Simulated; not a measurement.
Data sheet: Ga₂O₃ (DFT)

Ga2O3:
```
Ga2O3
1.0
    6.06758     1.50788     0.00000
   -6.06758     1.50788     0.00000
   -1.36652     0.00000     5.58648
Ga O
4 6
Direct
  0.90931   0.09069   0.70495
  0.09069   0.90931   0.29505
  0.65889   0.34111   0.81429
  0.34111   0.65889   0.18571
  0.82692   0.17308   0.93780
  0.17308   0.82692   0.06220
  0.83432   0.16568   0.39066
  0.16568   0.83432   0.60934
  0.49643   0.50357   0.75580
  0.50357   0.49643   0.24420
```

Space group C2/m (No. 12); conventional cell a = 12.135 Å, b = 3.016 Å, c = 5.751 Å, α = γ = 90.00°, β = 103.75°.

Method: plane-wave PAW LDA. The cell and atoms are relaxed at this level. Other levels are named where they apply.

### Cell and energy

```yaml
volume_per_atom: 10.22 Å³
density: 6.09 g/cm³
Formation energy from the elements (no fitted shifts): -2.01 eV/atom
```

### Electronic structure

```yaml
band_gap: 2.49 eV (smallest direct gap 2.52 eV)
valence_band_maximum: on the M2–D line, 20 % of the way from M2 (k = 0.448, 0.453, -0.500 in fractions of the reciprocal vectors)
conduction_band_minimum: at Γ
electron_effective_mass: 0.24, 0.25, 0.25 mₑ (principal values)
hole_effective_mass: 2.9, 3.2, 4.4 mₑ (principal values)
```

### Dielectric response

```yaml
Electronic dielectric constant ε∞ (DFPT): 4.01 (xx), 4.11 (yy), 4.11 (zz)
Static dielectric constant ε0 (ions relaxed, cell fixed): 10.6 (xx), 10.5 (yy), 13.0 (zz)
Born charges (a third of the trace): Ga +2.88 to +3.25, O -2.16 to -1.97 e
```

### Phonons

```yaml
Highest zone-centre frequency (without LO–TO term): 758 cm⁻¹
zone_centre_stability: no imaginary mode at Γ
```

Measured values beside these (the calculation is for a static lattice, so differences also hold thermal and zero-point effects unless the basis says static lattice):

| quantity | measured | LDA | basis and source |
|---|---|---|---|
| gap (eV) | 4.85 | 2.49 (no spin–orbit coupling) | ARPES, indirect, as cited; room temperature; as given in Kelsey A. Mengle, Guangsha Shi, Dylan Bayerl et al., Applied Physics Letters (2016), arXiv:1902.02681 |

Symmetry was held in the LDA relaxation. The references are the lowest solids computed at this level, not always the standard phases (solids in place of the gases). Spin–orbit coupling is left out wherever it is not named.

Potentials: the later of the program's two PAW sets.
